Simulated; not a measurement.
CH3ClNO (charge -1), singlet: a pair in one relaxed arrangement.

The input file, in.yaml:

```yaml
crystal:
  periodic: [false, false, false]
  atoms:
    - {symbol: Cl, position_ang: [0.388567, -2.976643, -0.027707]}
    - {symbol: N, position_ang: [0.100725, 0.054578, 0.498575]}
    - {symbol: C, position_ang: [-0.220620, 0.922853, -0.454529]}
    - {symbol: O, position_ang: [-0.353787, 2.134180, -0.325953]}
    - {symbol: H, position_ang: [0.254667, 0.407429, 1.428854]}
    - {symbol: H, position_ang: [0.196242, -0.968313, 0.312867]}
    - {symbol: H, position_ang: [-0.365794, 0.425915, -1.432005]}
basis:
  gaussian: {orbitals: def2-SVP}
total_charge: -1
correlation: {method: ccsd_t}
```

Run by:

```bash
dft run in.yaml --threads 4 --pin off --events-out ev --progress --plain --max-ram 9574MiB
```

Output of the program:

```
Functional definition: HF
  name "HF"
  cite "Fock, Z. Phys. 61, 126 (1930) doi:10.1007/BF01340294"
  parent pbe
  exchange = exact_x
  correlation = 0
729 factors; integrals over basis functions are off by at most 1.3e-3 eV
mean field evaluation 1: about -17092.1727 eV, gradient 3.2e1 eV
mean field evaluation 2: about -17092.2498 eV, gradient 3.2e1 eV
mean field evaluation 4: about -17094.6785 eV, gradient 4.1e0 eV
mean field evaluation 8: about -17094.7285 eV, gradient 1.7e-1 eV
mean field evaluation 16: about -17093.9860 eV, gradient 1.8e1 eV
mean field -17094.72869869 eV, -628.2196924534 hartree, gradient 2.9e-6 eV, S^2 0.000000; 0 other end points of the search recorded, 0 dependent functions left out
8 core orbitals not correlated: weight in the atoms' cores, before any rotation towards them, 1.000 or more for the frozen orbitals, at most 0.000 for the correlated occupied ones
reference -17094.72869869 eV, -628.2196924534 hartree; 13, 13 occupied and 54, 54 virtual orbitals, 729 factors
second order -16.81418057 eV of doubles, -0.00000000 eV of singles
cycle   1  -17.10610090 eV  change   -2.9e-1 eV  update   1.0e-1
cycle   2  -17.50894908 eV  change   -4.0e-1 eV  update   3.0e-2
cycle   3  -17.62425868 eV  change   -1.2e-1 eV  update   1.7e-2
cycle   4  -17.61916192 eV  change    5.1e-3 eV  update   4.4e-3
cycle   5  -17.61616042 eV  change    3.0e-3 eV  update   1.6e-3
cycle   6  -17.61617137 eV  change   -1.1e-5 eV  update   5.0e-4
cycle   7  -17.61580928 eV  change    3.6e-4 eV  update   1.4e-4
cycle   8  -17.61578479 eV  change    2.4e-5 eV  update   5.0e-5
cycle   9  -17.61579934 eV  change   -1.5e-5 eV  update   2.6e-5
perturbative correction -0.46434056 eV, -0.0170642009 hartree
Total energy: -17112.80883858 eV, -628.8841253395 hartree
```

The run took about 1.1 s on 4 CPU threads of an Arm Neoverse V1 (shared host).
